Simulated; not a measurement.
In the unnamed program at the PBE level (PAW), AlCo in the CsCl type structure (Pm-3m) relaxes to a = 2.852 Å. Against the elements it lies at -0.59 eV/atom, with no fitted shifts.

Electronic character: metallic (no gap).

The bulk modulus is 179 GPa. The relaxed-ion elastic constants in GPa are C11 = 281, C12 = 128, C44 = 141. The elastic constants imply a Debye temperature near 618 K. The phonon dispersion is stable (no imaginary branch). The highest mode at Γ lies at 326 cm⁻¹. Bader charges are Al +1.84, Co -1.84 e.

Measured, for comparison: a (Å) 2.861 [room temperature; as given in arXiv:1910.09660] against 2.852; B₀ (GPa) 162 [room temperature; as given in arXiv:1910.09660] against 179; ΔH_f (eV/atom) -0.54 [room temperature; 298 K; as given in Amanda Wang, Ryan Kingsbury, Matthew McDermott et al., Scientific Reports (2021), doi:10.1038/s41598-021-94550-5] against -0.59. The calculation is for a static lattice.

Symmetry was held in the PBE relaxation. No spin polarisation was allowed. As this level gives no gap, shear constants depend on the k-mesh and smearing (Fermi–Dirac, 0.1 eV here). As this level gives no gap, phonon frequencies hold no LO–TO term and depend on the k-mesh and smearing (Fermi–Dirac, 0.1 eV here). The references are the lowest solids computed at this level, not always the standard phases.

Potentials: the later of the program's two PAW sets.
